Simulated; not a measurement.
InSb:
```
CELL_PARAMETERS angstrom
      0.00000     3.31752     3.31752
      3.31752     0.00000     3.31752
      3.31752     3.31752     0.00000
ATOMIC_POSITIONS crystal
  Sb 0.75000 0.75000 0.75000
  In 0.00000 0.00000 0.00000
```

This is the PBE-relaxed structure.

Q: All from DFT-PBE with PAW potentials, unless another level is named. Give the electronic character.

A: no gap, with almost no states at the Fermi level (zero-gap or semimetallic).

Q: Next, the HSE06 gap on the PBE cell?

A: 0.04 eV (a hybrid on a coarse mesh can open a false gap in a semimetal).

Q: Next, the formation energy from the elements (no fitted shifts)?

A: -0.13 eV/atom.

Q: And the gap with spin–orbit coupling?

A: none (metallic).

Space group F-43m (zinc blende). Symmetry was held in the PBE relaxation; phonons on a q-mesh show no instability. The measured gap is 0.26 eV (E0, Γ; static lattice; as given in arXiv:2302.06325), which this level misses. The references are the lowest solids computed at this level, not always the standard phases. Spin–orbit coupling is left out wherever it is not named.

Potentials: the later of the program's two PAW sets.
